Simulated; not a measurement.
The molecule CH, multiplicity 2 (the spin of the measured ground state). The T1 diagnostic near the minimum is 0.109, so single-reference values are doubtful.

Seven points along R, fitted to fifth degree in 1/R; most abundant isotopes. In def2 and cc sets the state is the lowest found near the PBE0 minimum, followed along R.

Cores are frozen in the correlated methods. CBS: X⁻³ extrapolation of the correlation energy, Hartree–Fock from the larger set.

Run with an electronic-structure code.

### Question
What bond length and harmonic frequency does B2PLYP/def2-TZVPP give, and what D_e (from each atom's lowest state at the same level)?

### Answer
r_e = 1.119 Å, ω_e = 2855 cm⁻¹, D_e = 3.58 eV.

### Question
What bond length and harmonic frequency does CCSD/aug-cc-pVTZ give, and what D_e (from each atom's lowest state at the same level)?

### Answer
r_e = 1.121 Å, ω_e = 2857 cm⁻¹, D_e = 3.52 eV.

### Question
What bond length and harmonic frequency does CCSD(T)/CBS(aug-cc-pVTZ, aug-cc-pVQZ) give?

### Answer
r_e = 1.120 Å, ω_e = 2852 cm⁻¹.

Measured for the ground state: r_e 1.1199 Å [Huber and Herzberg (1979), NIST Chemistry WebBook]. ω_e 2860.8 cm-1, ω_e x_e 64.439 cm-1, B_e 14.46 cm-1, α_e 0.53654 cm-1 [Irikura, J. Phys. Chem. Ref. Data 36, 389 (2007)]. D_0 3.469 eV [from 0 K enthalpies of formation in NIST CCCBDB]. dipole 1.46 D [compilation of Liu, Meijer and Pérez-Ríos].

Doubts at one or more of the structures used: a spin-contaminated determinant (B2PLYP/def2-TZVPP, CCSD/aug-cc-pVTZ, CCSD(T)/CBS(aug-cc-pVTZ, aug-cc-pVQZ)); T1 above 0.05 (CCSD/aug-cc-pVTZ, CCSD(T)/CBS(aug-cc-pVTZ, aug-cc-pVQZ)).
